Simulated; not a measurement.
In PBE (plane waves, PAW), HfO2 in the monoclinic phase (P2_1/c; Hf on 4e, O on 4e, O on 4e) relaxes to a = 5.162 Å, b = 5.212 Å, c = 5.353 Å, β = 99.7°. Against the elements it lies at -3.44 eV/atom, with no fitted shifts.

It is gapped at this level: 4.04 eV (indirect). Gap from PBE with spin–orbit coupling: 4.04 eV. The electron mass is 1.1, 1.1, 4.5 mₑ (principal values).

Measured, for comparison: gap (eV) 5.70 [temperature not stated; as given in Kamal Choudhary, Qin Zhang, Andrew C.E. Reid et al., Scientific Data (2018), arXiv:1804.01032] against 4.04 (4.04 with spin–orbit coupling). The calculation is for a static lattice.

The PBE relaxation kept the symmetry of its start. No spin polarisation was allowed. The references are the lowest solids computed at this level, not always the standard phases (solids in place of the gases). Spin–orbit coupling is left out wherever it is not named.

Potentials: the earlier of the program's two PAW sets.
